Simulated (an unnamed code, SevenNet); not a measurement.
**Anti-La2O3-type Mg3Sb2: properties by level of theory**

Reference values: lattice constant a 4.562 Å (measured, 299 K, no zero-point or thermal correction; as tabulated in arXiv:1807.00599); lattice parameter c 7.229 Å (measured, 299 K, no zero-point or thermal correction; as tabulated in arXiv:1807.00599); formation enthalpy -0.49 eV/atom (measured, 298 K, no zero-point or thermal correction, sources range from -0.622 to -0.490; as tabulated in Zhang et al. (2018), doi:10.1038/s41524-018-0065-z).

| level (code) | equilibrium lattice constant a (Å) | lattice parameter c (Å) | enthalpy of formation (eV/atom) |
|---|---|---|---|
| SevenNet-0 (SevenNet) | 4.629 | 7.190 | -0.334 |
| SevenNet-l3i5 (SevenNet) | 4.616 | 7.264 | -0.348 |
| LDA (unnamed code) | 4.499 | 7.115 | -0.406 |
| PBE-D3(BJ) (unnamed code) | 4.520 | 7.141 | -0.371 |
| PBE0 (unnamed code) | 4.567 | 7.211 | -0.495 |

Differences from the reference values (errors of the level alone only where the reference is corrected to a static lattice):

```tsv
level	lattice constant a (%)	lattice parameter c (%)
SevenNet-0	+1.47	-0.54
SevenNet-l3i5	+1.18	+0.48
LDA	-1.38	-1.58
PBE-D3(BJ)	-0.92	-1.22
PBE0	+0.11	-0.25
```

Nearest: lattice constant a, not ranked (reference at room or unstated temperature); lattice parameter c, not ranked (reference at room or unstated temperature).

Machine-learned potentials (SevenNet-0, SevenNet-l3i5) are trained on DFT data, which may include these solids.

The unnamed code's density-functional and Hartree–Fock values are scalar-relativistic unless marked +SOC, with PAW data made under PBE.

Differences are worked out from the printed values.

The unnamed code is a program for electronic structure.
